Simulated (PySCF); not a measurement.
# C₂H₂FOP: electronic structure in real space

For C₂H₂FOP, the scripts below compute its lowest excited states, localise its valence orbitals and analyse its density (charges, bond critical points, surface potential).

Method: levels as typed in each script, gas phase, geometry from GFN2-xTB; program: PySCF 2.14.0.

### Step 1. Where the work starts

SMILES `O=[PH]1C=C1F`, 7 atoms, charge 0, spin multiplicity 1.

Bond lengths: O1–P2 1.456 Å, P2–C3 1.809 Å, P2–C4 1.794 Å, P2–H6 1.384 Å, C3–C4 1.340 Å, C3–H7 1.071 Å, C4–F5 1.320 Å. Angles: O1–P2–C3 126.7°, O1–P2–C4 127.0°, O1–P2–H6 116.7°, C3–P2–C4 43.6°, C3–P2–H6 112.1°, C4–P2–H6 110.6°, P2–C3–C4 67.6°, P2–C3–H7 153.1°, C4–C3–H7 139.1°, P2–C4–C3 68.8°, P2–C4–F5 154.3°, C3–C4–F5 136.6°.

Coordinates:

```xyz
7

O    -1.8613   -0.5494    0.5084
P    -0.8225    0.0557   -0.3126
C     0.4698    1.1932    0.2443
C     0.9495   -0.0240   -0.0433
F     2.1113   -0.6432    0.0483
H    -1.1037    0.2076   -1.6597
H     0.8146    2.1257    0.6419
```

### Step 2. Excited states (wB97X/def2-svp)

The input, input.py:

```python
import numpy as np
from pyscf import gto, scf, dft, tdscf
from pyscf.scf import atom_ks, atom_hf
from scipy.linalg import block_diag

def solve(mol, dm0=None, hcore=None):
    mf = (dft.UKS if mol.spin else dft.RKS)(mol, xc='wb97x')
    mf.grids.level = 3
    mf = mf.density_fit(auxbasis='def2-universal-jkfit')
    mf.conv_tol, mf.max_cycle = 1e-8, 80
    if hcore is not None:
        mf.get_hcore = lambda *args: hcore
    mf.kernel(dm0)
    if not mf.converged:
        mf = mf.newton().run(mf.mo_coeff, mf.mo_occ, max_cycle=30)
    assert mf.converged, 'SCF not converged'
    return mf

mol = gto.M(atom='''
O     -1.86129    -0.54936     0.50843
P     -0.82250     0.05569    -0.31265
C      0.46979     1.19318     0.24427
C      0.94948    -0.02398    -0.04330
F      2.11125    -0.64322     0.04825
H     -1.10365     0.20759    -1.65970
H      0.81460     2.12566     0.64193
''', basis='def2-svp', charge=0, spin=0, verbose=4)
mf = solve(mol)
td = mf.TDA()
td.nstates, td.singlet, td.conv_tol = 4, True, 1e-5
td.kernel()
td.analyze()
x, y = np.array([p[0] for p in td.xy]), np.array([p[1] + 0 * p[0] for p in td.xy])
f, mu = td.oscillator_strength(), td.transition_dipole()
nto = [td.get_nto(state=i + 1, verbose=4) for i in range(len(td.e))]
# spherically averaged free atoms, for the promolecule
atm = atom_ks.get_atm_nrks(mol, xc='wb97x')
pro = block_diag(*[(atm[a[0]][2] * atm[a[0]][3]) @ atm[a[0]][2].T for a in mol._atom])
np.savez('result.npz', e=td.e, f=f, ok=td.converged, w=[n[0] for n in nto], nto=[n[1] for n in nto], x=x, y=y, c=mf.mo_coeff, occ=mf.mo_occ, eps=mf.mo_energy, pro=pro, mu=mu)
```

The run is started by

```console
OMP_NUM_THREADS=1 python input.py
```

Output:

```text
[ENV] PYSCF_TMPDIR <dir>
[ENV] PYSCF_MAX_MEMORY 1375
[INPUT] verbose = 4
[INPUT] num. atoms = 7
[INPUT] num. electrons = 46
[INPUT] charge = 0
[INPUT] spin (= nelec alpha-beta = 2S) = 0
[INPUT] symmetry False subgroup None
[INPUT] Mole.unit = angstrom
[INPUT] Symbol           X                Y                Z      unit          X                Y                Z       unit  Magmom
[INPUT]  1 O     -1.861290000000  -0.549360000000   0.508430000000 AA   -3.517328338392  -1.038139943791   0.960793453513 Bohr   0.0
[INPUT]  2 P     -0.822500000000   0.055690000000  -0.312650000000 AA   -1.554299737455   0.105238847877  -0.590822872845 Bohr   0.0
[INPUT]  3 C      0.469790000000   1.193180000000   0.244270000000 AA    0.887774436059   2.254783417309   0.461603400448 Bohr   0.0
[INPUT]  4 C      0.949480000000  -0.023980000000  -0.043300000000 AA    1.794257160752  -0.045315632467  -0.081825141194 Bohr   0.0
[INPUT]  5 F      2.111250000000  -0.643220000000   0.048250000000 AA    3.989684280488  -1.215509637843   0.091179285510 Bohr   0.0
[INPUT]  6 H     -1.103650000000   0.207590000000  -1.659700000000 AA   -2.085596237376   0.392288246198  -3.136378448941 Bohr   0.0
[INPUT]  7 H      0.814600000000   2.125660000000   0.641930000000 AA    1.539370901071   4.016915233943   1.213071891142 Bohr   0.0

nuclear repulsion = 215.54201944772
number of shells = 38
number of NR pGTOs = 146
number of NR cGTOs = 84
basis = def2-svp
ecp = {}

******** <class 'pyscf.df.df_jk.DFRKS'> ********
method = DFRKS
initial guess = minao
damping factor = 0
level_shift factor = 0
DIIS = <class 'pyscf.scf.diis.CDIIS'>
diis_start_cycle = 1
diis_space = 8
diis_damp = 0
SCF conv_tol = 1e-08
SCF conv_tol_grad = None
SCF max_cycles = 80
direct_scf = False
XC library pyscf.dft.libxc version 7.0.0
    S. Lehtola, C. Steigemann, M. J.T. Oliveira, and M. A.L. Marques.,  SoftwareX 7, 1–5 (2018)
XC functionals = wb97x
    J.-D. Chai and M. Head-Gordon.,  J. Chem. Phys. 128, 084106 (2008)
radial grids:
    Treutler-Ahlrichs [JCP 102, 346 (1995); DOI:10.1063/1.469408] (M4) radial grids

becke partition: Becke, JCP 88, 2547 (1988); DOI:10.1063/1.454033
pruning grids: <function nwchem_prune at 0xecea79d57600>
grids dens level: 3
symmetrized grids: False
atomic radii adjust function: <function treutler_atomic_radii_adjust at 0xecea79d8c540>
small_rho_cutoff = 0
Set gradient conv threshold to 0.0001
Initial guess from minao.
tot grids = 95376
******** <class 'pyscf.df.df.DF'> ********
auxbasis = def2-universal-jkfit
******** <class 'pyscf.df.df.DF'> ********
auxbasis = auxmol.basis = def2-universal-jkfit
init E= -594.380244106023
  HOMO = -0.30433970078347  LUMO = 0.00066041020367491  gap/eV = 8.29948
cycle= 1 E= -593.149614737401  delta_E= 1.23  |g|= 1.01  |ddm|= 3.08
  HOMO = -0.211673383100905  LUMO = -0.0140031678237618  gap/eV = 5.37888
cycle= 2 E= -592.890037505669  delta_E= 0.26  |g|= 1.56  |ddm|=  2.6
  HOMO = -0.380233861684466  LUMO = 0.0622132726383544  gap/eV = 12.03960
cycle= 3 E= -593.367505640199  delta_E= -0.477  |g|= 0.0863  |ddm|= 1.62
  HOMO = -0.37571399418204  LUMO = 0.0638158524973629  gap/eV = 11.96022
cycle= 4 E= -593.368621757149  delta_E= -0.00112  |g|= 0.0604  |ddm|= 0.147
  HOMO = -0.380571599904042  LUMO = 0.0650162906073675  gap/eV = 12.12506
cycle= 5 E= -593.369289517882  delta_E= -0.000668  |g|= 0.00844  |ddm|= 0.0513
  HOMO = -0.380458256094533  LUMO = 0.0658164577943792  gap/eV = 12.14375
cycle= 6 E= -593.369313729263  delta_E= -2.42e-05  |g|= 0.0018  |ddm|= 0.0166
  HOMO = -0.380509220311202  LUMO = 0.0655121925585602  gap/eV = 12.13686
cycle= 7 E= -593.369315508747  delta_E= -1.78e-06  |g|= 0.000932  |ddm|= 0.00467
  HOMO = -0.380494603186515  LUMO = 0.0656164503077932  gap/eV = 12.13930
cycle= 8 E= -593.369315830642  delta_E= -3.22e-07  |g|= 0.000345  |ddm|= 0.00173
  HOMO = -0.380485101713562  LUMO = 0.0656177700627794  gap/eV = 12.13908
cycle= 9 E= -593.36931587535  delta_E= -4.47e-08  |g|= 0.000122  |ddm|= 0.000773
  HOMO = -0.38048965100224  LUMO = 0.065599023858089  gap/eV = 12.13869
cycle= 10 E= -593.369315881171  delta_E= -5.82e-09  |g|= 3.16e-05  |ddm|= 0.000223
  HOMO = -0.380490590987818  LUMO = 0.0656035445273417  gap/eV = 12.13884
Extra cycle  E= -593.36931588168  delta_E= -5.09e-10  |g|= 2.4e-05  |ddm|= 9.27e-05
converged SCF energy = -593.36931588168

******** <class 'pyscf.tdscf.rks.TDA'> for <class 'pyscf.df.df_jk.DFRKS'> ********
nstates = 4 singlet
deg_eia_thresh = 1.000e-03
wfnsym = None
conv_tol = 1e-05
eigh lindep = 1e-12
eigh level_shift = 0
eigh max_cycle = 100

Excitation energies (eV)
[6.25069633 6.9651032  7.23893911 7.3372434 ]

** Singlet excitation energies and oscillator strengths **
Excited State   1:      6.25070 eV    198.35 nm  f=0.0075
      19 -> 24        0.10872
      20 -> 24       -0.12380
      23 -> 24       -0.67537
Excited State   2:      6.96510 eV    178.01 nm  f=0.0046
      20 -> 24       -0.17815
      21 -> 24        0.40297
      22 -> 24        0.43647
      22 -> 25       -0.22922
      23 -> 26       -0.16115
Excited State   3:      7.23894 eV    171.27 nm  f=0.0098
      20 -> 24       -0.10548
      21 -> 24       -0.15976
      22 -> 24        0.41515
      22 -> 25        0.32287
      23 -> 26        0.38170
Excited State   4:      7.33724 eV    168.98 nm  f=0.0028
      20 -> 24        0.10581
      21 -> 24       -0.12687
      22 -> 25       -0.46694
      22 -> 26        0.11555
      23 -> 25        0.34958
      23 -> 26        0.29988

** Transition electric dipole moments (AU) **
state          X           Y           Z        Dip. S.      Osc.
  1        -0.0070     -0.0328      0.2185      0.0489      0.0075
  2        -0.0647      0.1214     -0.0890      0.0269      0.0046
  3         0.0451     -0.2095     -0.0955      0.0550      0.0098
  4         0.0908     -0.0366     -0.0773      0.0156      0.0028

** Transition velocity dipole moments (imaginary part, AU) **
state          X           Y           Z        Dip. S.      Osc.
  1         0.0204      0.0265     -0.0256      0.0018      0.0052
  2        -0.0072     -0.0124     -0.0107      0.0003      0.0008
  3        -0.0258      0.0231      0.0059      0.0012      0.0031
  4        -0.0133      0.0412      0.0052      0.0019      0.0047

** Transition magnetic dipole moments (imaginary part, AU) **
state          X           Y           Z
  1         0.8842     -0.4443      0.1193
  2         0.7649      0.6657     -0.3743
  3         0.0118     -0.1372      1.2479
  4         0.0679      0.1137      0.5260
State 1: 6.2507 eV  NTO largest component 0.9798408637710296
    occ-NTO: 0.965901 (MO #23)
    vir-NTO: 0.999019 (MO #24)
State 2: 6.9651 eV  NTO largest component 0.8965257102151128
    occ-NTO: 0.608045 (MO #21) + 0.727601 (MO #22)
    vir-NTO: 0.950347 (MO #24) + -0.301538 (MO #25)
State 3: 7.23894 eV  NTO largest component 0.6202235059585538
    occ-NTO: 0.943402 (MO #22)
    vir-NTO: 0.820753 (MO #24) + 0.550472 (MO #25)
State 4: 7.33724 eV  NTO largest component 0.7326400302378484
...
tot grids = 24752
init E= 140.866670214482
cycle= 1 E= 140.865589151458  delta_E= -0.00108  |g|=    0  |ddm|= 0.0822
cycle= 2 E= 140.865553311773  delta_E= -3.58e-05  |g|=    0  |ddm|= 0.0131
cycle= 3 E= 140.865545823618  delta_E= -7.49e-06  |g|=    0  |ddm|= 0.00894
cycle= 4 E= 140.865542551393  delta_E= -3.27e-06  |g|=    0  |ddm|= 0.00408
cycle= 5 E= 140.865542191518  delta_E= -3.6e-07  |g|=    0  |ddm|= 0.00186
cycle= 6 E= 140.865542020795  delta_E= -1.71e-07  |g|=    0  |ddm|= 0.000912
cycle= 7 E= 140.86554200574  delta_E= -1.51e-08  |g|=    0  |ddm|= 0.000376
cycle= 8 E= 140.865541998575  delta_E= -7.17e-09  |g|=    0  |ddm|= 0.000187
cycle= 9 E= 140.865541997949  delta_E= -6.26e-10  |g|=    0  |ddm|= 7.65e-05
Extra cycle  E= 140.865541997729  delta_E= -2.2e-10  |g|=    0  |ddm|= 4.53e-05
Atomic HF for atom  O  converged. SCF energy = 140.865541997729

******** <class 'pyscf.scf.atom_ks.AtomSphAverageRKS'> ********
method = AtomSphAverageRKS
initial guess = vsap
damping factor = 0
level_shift factor = 0
diis_start_cycle = 1
diis_space = 12
SCF conv_tol = 1e-09
SCF conv_tol_grad = None
SCF max_cycles = 50
direct_scf = True
direct_scf_tol = 1e-13
XC library pyscf.dft.libxc version 7.0.0
    S. Lehtola, C. Steigemann, M. J.T. Oliveira, and M. A.L. Marques.,  SoftwareX 7, 1–5 (2018)
XC functionals = wb97x
    J.-D. Chai and M. Head-Gordon.,  J. Chem. Phys. 128, 084106 (2008)
radial grids:
    Treutler-Ahlrichs [JCP 102, 346 (1995); DOI:10.1063/1.469408] (M4) radial grids

becke partition: Becke, JCP 88, 2547 (1988); DOI:10.1063/1.454033
pruning grids: <function nwchem_prune at 0xecea79d57600>
grids dens level: 3
symmetrized grids: False
atomic radii adjust function: <function treutler_atomic_radii_adjust at 0xecea79d8c540>
User specified grid scheme (100, 434)
small_rho_cutoff = 0
Set gradient conv threshold to 3.16228e-05
tot grids = 24272
init E= -125.337262273314
cycle= 1 E= -125.339128982423  delta_E= -0.00187  |g|=    0  |ddm|= 0.102
cycle= 2 E= -125.339159220796  delta_E= -3.02e-05  |g|=    0  |ddm|= 0.0175
cycle= 3 E= -125.339161347085  delta_E= -2.13e-06  |g|=    0  |ddm|= 0.00648
cycle= 4 E= -125.33916150629  delta_E= -1.59e-07  |g|=    0  |ddm|= 0.00145
cycle= 5 E= -125.339161518249  delta_E= -1.2e-08  |g|=    0  |ddm|= 0.000469
cycle= 6 E= -125.339161519148  delta_E= -9e-10  |g|=    0  |ddm|= 0.000113
Extra cycle  E= -125.339161519217  delta_E= -6.82e-11  |g|=    0  |ddm|= 3.44e-05
Atomic HF for atom  P  converged. SCF energy = -125.339161519217

******** <class 'pyscf.scf.atom_ks.AtomSphAverageRKS'> ********
method = AtomSphAverageRKS
initial guess = vsap
damping factor = 0
level_shift factor = 0
diis_start_cycle = 1
diis_space = 12
SCF conv_tol = 1e-09
SCF conv_tol_grad = None
SCF max_cycles = 50
direct_scf = True
direct_scf_tol = 1e-13
XC library pyscf.dft.libxc version 7.0.0
    S. Lehtola, C. Steigemann, M. J.T. Oliveira, and M. A.L. Marques.,  SoftwareX 7, 1–5 (2018)
XC functionals = wb97x
    J.-D. Chai and M. Head-Gordon.,  J. Chem. Phys. 128, 084106 (2008)
radial grids:
    Treutler-Ahlrichs [JCP 102, 346 (1995); DOI:10.1063/1.469408] (M4) radial grids

becke partition: Becke, JCP 88, 2547 (1988); DOI:10.1063/1.454033
pruning grids: <function nwchem_prune at 0xecea79d57600>
grids dens level: 3
symmetrized grids: False
atomic radii adjust function: <function treutler_atomic_radii_adjust at 0xecea79d8c540>
User specified grid scheme (100, 434)
small_rho_cutoff = 0
Set gradient conv threshold to 3.16228e-05
tot grids = 24752
init E= 178.010205545499
cycle= 1 E= 177.99426721218  delta_E= -0.0159  |g|=    0  |ddm|= 0.46
cycle= 2 E= 177.992499927465  delta_E= -0.00177  |g|=    0  |ddm|= 0.0955
cycle= 3 E= 177.992297035572  delta_E= -0.000203  |g|=    0  |ddm|= 0.0465
cycle= 4 E= 177.992272315969  delta_E= -2.47e-05  |g|=    0  |ddm|= 0.0132
cycle= 5 E= 177.992269291663  delta_E= -3.02e-06  |g|=    0  |ddm|= 0.00529
cycle= 6 E= 177.992268918586  delta_E= -3.73e-07  |g|=    0  |ddm|= 0.00172
cycle= 7 E= 177.992268872528  delta_E= -4.61e-08  |g|=    0  |ddm|= 0.000634
cycle= 8 E= 177.992268866836  delta_E= -5.69e-09  |g|=    0  |ddm|= 0.000216
cycle= 9 E= 177.992268866132  delta_E= -7.04e-10  |g|=    0  |ddm|= 7.75e-05
Extra cycle  E= 177.992268866045  delta_E= -8.69e-11  |g|=    0  |ddm|= 2.69e-05
Atomic HF for atom  C  converged. SCF energy = 177.992268866045

******** <class 'pyscf.scf.atom_ks.AtomSphAverageRKS'> ********
method = AtomSphAverageRKS
initial guess = vsap
damping factor = 0
level_shift factor = 0
diis_start_cycle = 1
diis_space = 12
SCF conv_tol = 1e-09
SCF conv_tol_grad = None
SCF max_cycles = 50
direct_scf = True
direct_scf_tol = 1e-13
XC library pyscf.dft.libxc version 7.0.0
    S. Lehtola, C. Steigemann, M. J.T. Oliveira, and M. A.L. Marques.,  SoftwareX 7, 1–5 (2018)
XC functionals = wb97x
    J.-D. Chai and M. Head-Gordon.,  J. Chem. Phys. 128, 084106 (2008)
radial grids:
    Treutler-Ahlrichs [JCP 102, 346 (1995); DOI:10.1063/1.469408] (M4) radial grids

becke partition: Becke, JCP 88, 2547 (1988); DOI:10.1063/1.454033
pruning grids: <function nwchem_prune at 0xecea79d57600>
grids dens level: 3
symmetrized grids: False
atomic radii adjust function: <function treutler_atomic_radii_adjust at 0xecea79d8c540>
User specified grid scheme (100, 434)
small_rho_cutoff = 0
Set gradient conv threshold to 3.16228e-05
tot grids = 25232
init E= 116.105268580389
cycle= 1 E= 116.104275844485  delta_E= -0.000993  |g|=    0  |ddm|= 0.0794
cycle= 2 E= 116.104182541295  delta_E= -9.33e-05  |g|=    0  |ddm|= 0.0283
cycle= 3 E= 116.10411418861  delta_E= -6.84e-05  |g|=    0  |ddm|= 0.0157
cycle= 4 E= 116.104111198013  delta_E= -2.99e-06  |g|=    0  |ddm|= 0.00547
cycle= 5 E= 116.104108778574  delta_E= -2.42e-06  |g|=    0  |ddm|= 0.0028
cycle= 6 E= 116.104108700846  delta_E= -7.77e-08  |g|=    0  |ddm|= 0.000895
cycle= 7 E= 116.10410863751  delta_E= -6.33e-08  |g|=    0  |ddm|= 0.000451
cycle= 8 E= 116.104108635524  delta_E= -1.99e-09  |g|=    0  |ddm|= 0.000144
cycle= 9 E= 116.104108633845  delta_E= -1.68e-09  |g|=    0  |ddm|= 5e-05
cycle= 10 E= 116.104108633814  delta_E= -3.09e-11  |g|=    0  |ddm|= 5.37e-06
Extra cycle  E= 116.104108633812  delta_E= -2.36e-12  |g|=    0  |ddm|= 5.09e-06
Atomic HF for atom  F  converged. SCF energy = 116.104108633812

******** <class 'pyscf.scf.atom_ks.AtomSphAverageRKS'> ********
method = AtomSphAverageRKS
initial guess = vsap
damping factor = 0
level_shift factor = 0
diis_start_cycle = 1
diis_space = 12
SCF conv_tol = 1e-09
SCF conv_tol_grad = None
SCF max_cycles = 50
direct_scf = True
direct_scf_tol = 1e-13
XC library pyscf.dft.libxc version 7.0.0
    S. Lehtola, C. Steigemann, M. J.T. Oliveira, and M. A.L. Marques.,  SoftwareX 7, 1–5 (2018)
XC functionals = wb97x
    J.-D. Chai and M. Head-Gordon.,  J. Chem. Phys. 128, 084106 (2008)
radial grids:
    Treutler-Ahlrichs [JCP 102, 346 (1995); DOI:10.1063/1.469408] (M4) radial grids

becke partition: Becke, JCP 88, 2547 (1988); DOI:10.1063/1.454033
pruning grids: <function nwchem_prune at 0xecea79d57600>
grids dens level: 3
symmetrized grids: False
atomic radii adjust function: <function treutler_atomic_radii_adjust at 0xecea79d8c540>
User specified grid scheme (100, 434)
small_rho_cutoff = 0
Set gradient conv threshold to 3.16228e-05
tot grids = 26240
init E= 215.158196936526
cycle= 1 E= 215.152275388679  delta_E= -0.00592  |g|=    0  |ddm|= 0.169
cycle= 2 E= 215.152258101723  delta_E= -1.73e-05  |g|=    0  |ddm|= 0.00891
cycle= 3 E= 215.152258035879  delta_E= -6.58e-08  |g|=    0  |ddm|= 0.000549
cycle= 4 E= 215.152258035624  delta_E= -2.55e-10  |g|=    0  |ddm|= 3.42e-05
Extra cycle  E= 215.152258035623  delta_E= -9.66e-13  |g|=    0  |ddm|= 2.13e-06
Atomic HF for atom  H  converged. SCF energy = 215.152258035623
```

Wall time 94 s (1 thread of Arm Neoverse V2, shared host); peak memory 0.49 GiB.

The free atoms at the end serve only for the promolecule density; their printed energies are not used.

### Step 3. Analysis of result.npz

TDA singlet states:

| state | energy (eV) | f | leading pair's weight |
| --- | --- | --- | --- |
| S1 | 6.25 | 0.007 | 0.98 |
| S2 | 6.96 | 0.005 | 0.90 |
| S3 | 7.24 | 0.010 | 0.62 |
| S4 | 7.34 | 0.003 | 0.73 |

Natural transition orbitals.

By state:
- S₁: 6.25 eV (198 nm), f = 0.007; the leading pair carries 98 %; hole on O1 (26 %), C4 (24 %) and P2 (20 %), electron on C4 (37 %), C3 (36 %) and P2 (12 %); their centroids lie 0.9 Å apart.
- S₂: 6.96 eV (178 nm), f = 0.005; the leading pair carries 90 %; hole on O1 (34 %), C3 (23 %) and P2 (16 %), electron on C3 (30 %), C4 (29 %) and P2 (22 %); their centroids lie 0.8 Å apart.
- S₃: 7.24 eV (171 nm), f = 0.010; the leading pair carries 62 %; hole on O1 (39 %), C3 (20 %) and C4 (15 %), electron on C4 (27 %), C3 (24 %) and P2 (24 %); their centroids lie 0.8 Å apart.

Unrelaxed difference density.

0.56 e is displaced in all, of which about 0.3 e passes between atoms: O1 (0.31 e) lose electrons and C4 (0.11 e) and P2 (0.09 e) gain them. The state: 7.24 eV (171 nm), f = 0.010; the leading pair carries 62 %; hole on O1 (39 %), C3 (20 %) and C4 (15 %), electron on C4 (27 %), C3 (24 %) and P2 (24 %); their centroids lie 0.8 Å apart.

(Part 1 of 3 ends here.)
